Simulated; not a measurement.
# BH₃+ (doublet): correlated methods under varied settings at scale of all distances = 1.279

What do other methods and options give for BH₃+ (doublet) at this geometry, and how long do they take?

Computed with an electronic-structure code, Gaussian basis. Level: the settings change from run to run.

16 further runs of the same task are left out: 12 that didn't finish, 4 set aside as unsound or not needed.

## (1) The geometry

The geometry derives from a PBE0/def2-TZVP stationary point (not a proven minimum). All distances are scaled together.

4 atoms, charge 1, spin multiplicity 2.

Atoms are counted from 1 here; the program's logs count them from 0.

No contacts short enough for the rule that draws bonds.

## (2) CISDT/6-31G*

in.yaml

```yaml
crystal:
  periodic: [false, false, false]
  atoms:
    - {symbol: B, position_ang: [0.000000, 0.000000, 0.087151]}
    - {symbol: H, position_ang: [0.000000, 0.918046, -1.261869]}
    - {symbol: H, position_ang: [0.000000, 0.000000, 1.588971]}
    - {symbol: H, position_ang: [0.000000, -0.918046, -1.261869]}
basis:
  gaussian: {orbitals: "6-31G*"}
total_charge: 1
magnetization: {spin_polarized: false, initial_magnetization: 1}
correlation: {active_space: {ras: {orbitals: [2, 1, 17], electrons: 5, max_holes: 3, max_particles: 3}, fixed_orbitals: true}}
scf: {lower_state_search: full}
```

Run with:

```bash
> dft run in.yaml --threads 1 --pin off --events-out ev --progress --plain --max-ram 2393MiB
```

Output:

```text
Functional definition: HF
  name "HF"
  cite "Fock, Z. Phys. 61, 126 (1930) doi:10.1007/BF01340294"
  parent pbe
  exchange = exact_x
  correlation = 0
235 factors; integrals over basis functions are off by at most 1.2e-3 eV
mean field evaluation 1: about -703.7396 eV, gradient 7.1e0 eV
mean field evaluation 2: about -703.7389 eV, gradient 7.0e0 eV
mean field evaluation 4: about -704.1130 eV, gradient 3.6e-1 eV
mean field evaluation 8: about -704.1141 eV, gradient 2.2e-4 eV
mean field evaluation 16: about -703.8229 eV, gradient 4.8e0 eV
mean field evaluation 32: about -704.1141 eV, gradient 1.8e-6 eV
mean field -704.11408168 eV, -25.8757152361 hartree, gradient 1.4e-6 eV, S^2 0.750000; 3 other end points of the search recorded, 0 dependent functions left out
reference -704.11408168 eV, -25.8757152361 hartree; 4, 3 occupied and 17, 18 virtual orbitals, 235 factors
state -706.69251646 eV, -25.9704709664 hartree
Total energy: -706.69251646 eV, -25.9704709664 hartree
```

It took 0.6 s on 1 thread of Arm Neoverse V1, shared host.

From the report: 9,068 determinants.

## (3) CISD/6-31G*

Changes to in.yaml since step 2:

```diff
@@ -11,3 +11,2 @@
 magnetization: {spin_polarized: false, initial_magnetization: 1}
-correlation: {active_space: {ras: {orbitals: [2, 1, 17], electrons: 5, max_holes: 3, max_particles: 3}, fixed_orbitals: true}}
-scf: {lower_state_search: full}
+correlation: {active_space: {ras: {orbitals: [2, 1, 17], electrons: 5, max_holes: 2, max_particles: 2}, fixed_orbitals: true}}
```

Launched as before.

Output:

```text
Functional definition: HF
  name "HF"
  cite "Fock, Z. Phys. 61, 126 (1930) doi:10.1007/BF01340294"
  parent pbe
  exchange = exact_x
  correlation = 0
235 factors; integrals over basis functions are off by at most 1.2e-3 eV
mean field evaluation 1: about -703.7396 eV, gradient 7.1e0 eV
mean field evaluation 2: about -703.7389 eV, gradient 7.0e0 eV
mean field evaluation 4: about -704.1130 eV, gradient 3.6e-1 eV
mean field evaluation 8: about -704.1141 eV, gradient 2.2e-4 eV
mean field -704.11408168 eV, -25.8757152361 hartree, gradient 1.4e-6 eV, S^2 0.750000; 0 other end points of the search recorded, 0 dependent functions left out
reference -704.11408168 eV, -25.8757152361 hartree; 4, 3 occupied and 17, 18 virtual orbitals, 235 factors
state -706.59002374 eV, -25.9667044286 hartree
Total energy: -706.59002374 eV, -25.9667044286 hartree
```

It took 0.36 s on 1 thread of Arm Neoverse V1, shared host.

From the report: 1,118 determinants.

## (4) NEVPT2(1,6)/cc-pVDZ

Changes to in.yaml since step 3:

```diff
@@ -8,5 +8,5 @@
 basis:
-  gaussian: {orbitals: "6-31G*"}
+  gaussian: {orbitals: cc-pVDZ}
 total_charge: 1
 magnetization: {spin_polarized: false, initial_magnetization: 1}
-correlation: {active_space: {ras: {orbitals: [2, 1, 17], electrons: 5, max_holes: 2, max_particles: 2}, fixed_orbitals: true}}
+correlation: {method: sc_nevpt2, electrons: valence, active_space: {window: {electrons: 1, orbitals: 6}}}
```

Launched as before.

Output:

```text
Functional definition: HF
  name "HF"
  cite "Fock, Z. Phys. 61, 126 (1930) doi:10.1007/BF01340294"
  parent pbe
  exchange = exact_x
  correlation = 0
264 factors; integrals over basis functions are off by at most 1.3e-3 eV
mean field evaluation 1: about -704.0178 eV, gradient 7.3e0 eV
mean field evaluation 2: about -704.0171 eV, gradient 7.3e0 eV
mean field evaluation 4: about -704.4377 eV, gradient 3.6e-1 eV
mean field evaluation 8: about -704.4389 eV, gradient 7.3e-5 eV
mean field -704.43887274 eV, -25.8876510874 hartree, gradient 1.4e-6 eV, S^2 0.750000; 0 other end points of the search recorded, 0 dependent functions left out
reference -704.43887274 eV, -25.8876510874 hartree; 4, 3 occupied and 25, 26 virtual orbitals, 264 factors
state -704.43887274 eV, -25.8876510874 hartree
state -704.43887274 eV, -25.8876510874 hartree; corrected -706.59965014 eV, -25.9670581922 hartree
WARN: 5 active orbitals are nearly empty or full. The corrections depend on them more than the energy does, and are more stable in an active space without them
Total energy: -706.59965014 eV, -25.9670581922 hartree
```

Wall time 0.21 s (1 thread of Arm Neoverse V1, shared host).

From the report: 3 determinants; active occupations 1.00, 0.00, 0.00, 0.00, 0.00, 0.00. The report marks this result as in doubt.

## (5) CASCI(7,5)/def2-mTZVP

Changes to in.yaml since step 4:

```diff
@@ -8,5 +8,7 @@
 basis:
-  gaussian: {orbitals: cc-pVDZ}
+  gaussian: {orbitals: def2-mTZVP}
 total_charge: 1
 magnetization: {spin_polarized: false, initial_magnetization: 1}
-correlation: {method: sc_nevpt2, electrons: valence, active_space: {window: {electrons: 1, orbitals: 6}}}
+hamiltonian: {pseudopotentials: {relativity: scalar}}
+correlation: {active_space: {window: {electrons: 7, orbitals: 5}, fixed_orbitals: true}}
+scf: {lower_state_search: off}
```

The command is unchanged.

Output:

```text
Functional definition: HF
  name "HF"
  cite "Fock, Z. Phys. 61, 126 (1930) doi:10.1007/BF01340294"
  parent pbe
  exchange = exact_x
  correlation = 0
these checks for a lower state are left out or cut short: stability, starts, cluster_reference, orbital_swaps, neighbouring_geometries, increment
284 factors; integrals over basis functions are off by at most 8.2e-4 eV
mean field evaluation 1: about -703.9844 eV, gradient 7.5e0 eV
mean field evaluation 2: about -703.9840 eV, gradient 7.5e0 eV
mean field evaluation 4: about -704.4527 eV, gradient 4.1e-1 eV
mean field evaluation 8: about -704.4543 eV, gradient 2.7e-4 eV
mean field -704.45426552 eV, -25.8882167616 hartree, gradient 2.7e-6 eV, S^2 0.750000; 0 other end points of the search recorded, 0 dependent functions left out
reference -704.45426552 eV, -25.8882167616 hartree; 4, 3 occupied and 24, 25 virtual orbitals, 284 factors
state -704.54957986 eV, -25.8917194988 hartree
Total energy: -704.54957986 eV, -25.8917194988 hartree
Relativity: scalar
Checks for a lower state left out: stability, starts, cluster_reference, orbital_swaps, neighbouring_geometries, increment
```

It took 0.12 s on 1 thread of Arm Neoverse V1, shared host.

From the report: 13 determinants; active occupations 2.00, 2.00, 1.99, 1.00, 0.01.

## (6) MRCISD+Q(5,4)/6-31G*

in.yaml

```yaml
crystal:
  periodic: [false, false, false]
  atoms:
    - {symbol: B, position_ang: [0.000000, 0.000000, 0.087151]}
    - {symbol: H, position_ang: [0.000000, 0.918046, -1.261869]}
    - {symbol: H, position_ang: [0.000000, 0.000000, 1.588971]}
    - {symbol: H, position_ang: [0.000000, -0.918046, -1.261869]}
basis:
  gaussian: {orbitals: "6-31G*", point_charges: [{charge: 0.50, position_ang: [4.210, -0.528, -0.141]}]}
total_charge: 1
magnetization: {spin_polarized: false, initial_magnetization: 1}
correlation: {method: fic_mrcisd_q, electrons: valence, active_space: {window: {electrons: 5, orbitals: 4}, states: [{multiplicity: 2, weights: [1, 1]}, {multiplicity: 4, weights: [1]}]}}
accuracy: high
scf: {lower_state_search: light}
```

Same command.

Output:

```text
Functional definition: HF
  name "HF"
  cite "Fock, Z. Phys. 61, 126 (1930) doi:10.1007/BF01340294"
  parent pbe
  exchange = exact_x
  correlation = 0
418 factors; integrals over basis functions are off by at most 2.7e-9 eV
mean field evaluation 1: about -702.1020 eV, gradient 7.0e0 eV
mean field evaluation 2: about -702.1013 eV, gradient 7.0e0 eV
mean field evaluation 4: about -702.4729 eV, gradient 3.6e-1 eV
mean field evaluation 8: about -702.4739 eV, gradient 2.9e-4 eV
mean field -702.47390696 eV, -25.8154399269 hartree, gradient 1.3e-8 eV, S^2 0.750000; 0 other end points of the search recorded, 0 dependent functions left out
reference -702.47390696 eV, -25.8154399269 hartree; 4, 3 occupied and 17, 18 virtual orbitals, 418 factors
state -702.42944761 eV, -25.8138060758 hartree
state -699.21930181 eV, -25.6958353937 hartree
contracted CI cycle   1: correlation 0.00000000 eV, 0.0000000000 hartree, residual 1.04e1 eV
contracted CI cycle   2: correlation -2.32360294 eV, -0.0853908329 hartree, residual 2.69e0 eV
contracted CI cycle   3: correlation -2.50392831 eV, -0.0920176681 hartree, residual 9.09e-1 eV
contracted CI cycle   4: correlation -2.52260906 eV, -0.0927041731 hartree, residual 2.44e-1 eV
contracted CI cycle   5: correlation -2.52387655 eV, -0.0927507525 hartree, residual 7.26e-2 eV
contracted CI cycle   6: correlation -2.52400426 eV, -0.0927554459 hartree, residual 2.48e-2 eV
contracted CI cycle   7: correlation -2.52401925 eV, -0.0927559965 hartree, residual 8.57e-3 eV
contracted CI cycle   8: correlation -2.52402095 eV, -0.0927560591 hartree, residual 2.61e-3 eV
contracted CI cycle   9: correlation -2.52402111 eV, -0.0927560650 hartree, residual 7.68e-4 eV
contracted CI cycle  10: correlation -2.52402113 eV, -0.0927560655 hartree, residual 2.15e-4 eV
contracted CI cycle  11: correlation -2.52402113 eV, -0.0927560656 hartree, residual 5.99e-5 eV
contracted CI cycle  12: correlation -2.52402113 eV, -0.0927560656 hartree, residual 1.85e-5 eV
contracted CI cycle  13: correlation -2.52402113 eV, -0.0927560656 hartree, residual 6.22e-6 eV
contracted CI cycle  14: correlation -2.52402113 eV, -0.0927560656 hartree, residual 1.88e-6 eV
contracted CI cycle  15: correlation -2.52402113 eV, -0.0927560656 hartree, residual 5.58e-7 eV
contracted CI cycle  16: correlation -2.52402113 eV, -0.0927560656 hartree, residual 1.72e-7 eV
state -702.42944761 eV, -25.8138060758 hartree; corrected -705.17449438 eV, -25.9146846839 hartree
contracted CI cycle   1: correlation 0.00000000 eV, 0.0000000000 hartree, residual 9.88e0 eV
contracted CI cycle   2: correlation -1.98214713 eV, -0.0728425634 hartree, residual 2.55e0 eV
contracted CI cycle   3: correlation -2.15803822 eV, -0.0793064418 hartree, residual 8.98e-1 eV
contracted CI cycle   4: correlation -2.18249890 eV, -0.0802053553 hartree, residual 3.34e-1 eV
contracted CI cycle   5: correlation -2.18607713 eV, -0.0803368527 hartree, residual 1.58e-1 eV
contracted CI cycle   6: correlation -2.18695439 eV, -0.0803690916 hartree, residual 7.62e-2 eV
contracted CI cycle   7: correlation -2.18715263 eV, -0.0803763766 hartree, residual 3.68e-2 eV
contracted CI cycle   8: correlation -2.18719855 eV, -0.0803780641 hartree, residual 1.89e-2 eV
contracted CI cycle   9: correlation -2.18721049 eV, -0.0803785029 hartree, residual 1.02e-2 eV
contracted CI cycle  10: correlation -2.18721391 eV, -0.0803786286 hartree, residual 4.76e-3 eV
contracted CI cycle  11: correlation -2.18721450 eV, -0.0803786502 hartree, residual 1.52e-3 eV
contracted CI cycle  12: correlation -2.18721455 eV, -0.0803786521 hartree, residual 4.72e-4 eV
contracted CI cycle  13: correlation -2.18721455 eV, -0.0803786523 hartree, residual 1.53e-4 eV
contracted CI cycle  14: correlation -2.18721455 eV, -0.0803786523 hartree, residual 5.14e-5 eV
contracted CI cycle  15: correlation -2.18721455 eV, -0.0803786523 hartree, residual 1.86e-5 eV
contracted CI cycle  16: correlation -2.18721455 eV, -0.0803786523 hartree, residual 6.34e-6 eV
contracted CI cycle  17: correlation -2.18721455 eV, -0.0803786523 hartree, residual 2.24e-6 eV
state -699.21930181 eV, -25.6958353937 hartree; corrected -701.58809048 eV, -25.7828867717 hartree
state -697.78531313 eV, -25.6431372817 hartree
contracted CI cycle   1: correlation 0.00000000 eV, 0.0000000000 hartree, residual 9.56e0 eV
contracted CI cycle   2: correlation -2.04424373 eV, -0.0751245714 hartree, residual 2.33e0 eV
contracted CI cycle   3: correlation -2.19825017 eV, -0.0807842039 hartree, residual 8.28e-1 eV
contracted CI cycle   4: correlation -2.22021790 eV, -0.0815915030 hartree, residual 3.24e-1 eV
contracted CI cycle   5: correlation -2.22456999 eV, -0.0817514393 hartree, residual 1.84e-1 eV
contracted CI cycle   6: correlation -2.22619564 eV, -0.0818111808 hartree, residual 1.17e-1 eV
contracted CI cycle   7: correlation -2.22677074 eV, -0.0818323155 hartree, residual 6.25e-2 eV
contracted CI cycle   8: correlation -2.22692095 eV, -0.0818378354 hartree, residual 2.92e-2 eV
contracted CI cycle   9: correlation -2.22695279 eV, -0.0818390057 hartree, residual 1.38e-2 eV
contracted CI cycle  10: correlation -2.22695825 eV, -0.0818392062 hartree, residual 4.96e-3 eV
contracted CI cycle  11: correlation -2.22695882 eV, -0.0818392272 hartree, residual 1.60e-3 eV
contracted CI cycle  12: correlation -2.22695889 eV, -0.0818392297 hartree, residual 5.99e-4 eV
contracted CI cycle  13: correlation -2.22695890 eV, -0.0818392302 hartree, residual 2.56e-4 eV
contracted CI cycle  14: correlation -2.22695890 eV, -0.0818392302 hartree, residual 9.29e-5 eV
contracted CI cycle  15: correlation -2.22695890 eV, -0.0818392303 hartree, residual 3.34e-5 eV
contracted CI cycle  16: correlation -2.22695890 eV, -0.0818392303 hartree, residual 1.17e-5 eV
contracted CI cycle  17: correlation -2.22695890 eV, -0.0818392303 hartree, residual 4.10e-6 eV
contracted CI cycle  18: correlation -2.22695890 eV, -0.0818392303 hartree, residual 1.68e-6 eV
contracted CI cycle  19: correlation -2.22695890 eV, -0.0818392303 hartree, residual 1.00e-6 eV
contracted CI cycle  20: correlation -2.22695890 eV, -0.0818392303 hartree, residual 6.67e-7 eV
contracted CI cycle  21: correlation -2.22695890 eV, -0.0818392303 hartree, residual 3.12e-7 eV
contracted CI cycle  22: correlation -2.22695890 eV, -0.0818392303 hartree, residual 1.13e-7 eV
contracted CI cycle  23: correlation -2.22695890 eV, -0.0818392303 hartree, residual 3.95e-8 eV
state -697.78531313 eV, -25.6431372817 hartree; corrected -700.24162639 eV, -25.7334051291 hartree
Total energy: -702.33473708 eV, -25.8103255282 hartree
```

Wall time 0.42 s (1 thread of Arm Neoverse V1, shared host).

From the report: 24 determinants; active occupations (of the averaged states) 1.98, 1.60, 0.77, 0.65.

(Continued in part 2 of 2.)
